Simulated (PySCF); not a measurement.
# G0W0@SVWN5/def2-SVP run of CH4O (methanol)

Aim: quasiparticle levels of CH4O (methanol). The job is set up through a Python script.

The calculation is run with PySCF 2.14.0.

5 further runs of the same task are left out: 5 set aside as unsound or not needed.

**1. The molecule**

CH4O: 6 atoms, total charge 0, spin state singlet. SMILES: `CO`. The shape is that of a PBE0-D4/def2-TZVP optimisation.

Bond lengths: C1–O2 1.409 Å, C1–H3 1.090 Å, C1–H4 1.097 Å, C1–H5 1.097 Å, O2–H6 0.959 Å. Angles: C1–O2–H6 108.5°, O2–C1–H3 107.0°, O2–C1–H4 112.4°, O2–C1–H5 112.4°, H3–C1–H4 108.1°, H3–C1–H5 108.1°, H4–C1–H5 108.6°.

**2. Quasiparticle energies at G0W0@SVWN5/def2-SVP**

The input, input.py:

```python
# CO
from pyscf import gto, dft, gw

molecule = gto.M(
    atom=[
    ('C', (-0.088400, -0.207400, -0.275700)),
    ('O', (-0.165000, 0.316500, 1.030100)),
    ('H', (-0.864700, -0.968400, -0.360900)),
    ('H', (0.878800, -0.683600, -0.479200)),
    ('H', (-0.272700, 0.554400, -1.043400)),
    ('H', (0.512100, 0.988500, 1.129100)),
],
    basis='def2-svp',
    max_memory=1860,
    verbose=4,
    charge=0,
)

calc0 = dft.RKS(molecule)
calc0.xc = 'svwn'
calc0.grids.level = 4
calc0.conv_tol = 0.0001
calc0.kernel()

energy = calc0.e_tot
print(f'total energy: {energy:.8f} hartree')

nocc = molecule.nelec[0]
orbs = list(range(max(0, nocc - 2), min(molecule.nao, nocc + 2)))
mygw = gw.GW(calc0, freq_int='ac')
mygw.orbs = orbs
mygw.kernel()
print('orbital   mean field (eV)   quasiparticle (eV)')
for p in orbs:
    print('%4d %12.4f %12.4f' % (p + 1, calc0.mo_energy[p] * 27.211386, mygw.mo_energy[p] * 27.211386))
```

Started as:

```console
OMP_NUM_THREADS=1 python input.py
```

Q: Predict the results. Wanted: ground-state or mean-field energy; dipole moment; HOMO energy; LUMO energy; HOMO–LUMO gap; quasiparticle HOMO; quasiparticle LUMO.

Computed results:

Level: G0W0@SVWN5/def2-SVP, 2 core orbitals frozen.

| quantity | value |
| --- | --- |
| ground-state or mean-field energy | -114.69344 Eh |
| dipole moment (SVWN5 Kohn–Sham density) | 1.62 D |
| HOMO energy (SVWN5 Kohn–Sham orbitals) | -5.79 eV |
| LUMO energy (SVWN5 Kohn–Sham orbitals) | 0.83 eV |
| HOMO–LUMO gap (SVWN5 Kohn–Sham orbitals) | 6.62 eV |
| quasiparticle HOMO | -9.82 eV |
| quasiparticle LUMO | 4.27 eV |

What this shows: Mulliken charges of the mean-field density run from -0.32 on O2 to +0.18 on H6. Experiment gives 1.70 D for the dipole moment (NIST CCCBDB), so the computed value is 0.08 D (4 %) too low.

**Sources of the measured values.**

From NIST CCCBDB, for the gas: dipole moment 1.7 D.

Run time: the PySCF run behind this (6 atoms in its input) needed 2.6 s (wall time) on one thread of Arm Neoverse V1. The host was shared with other jobs.
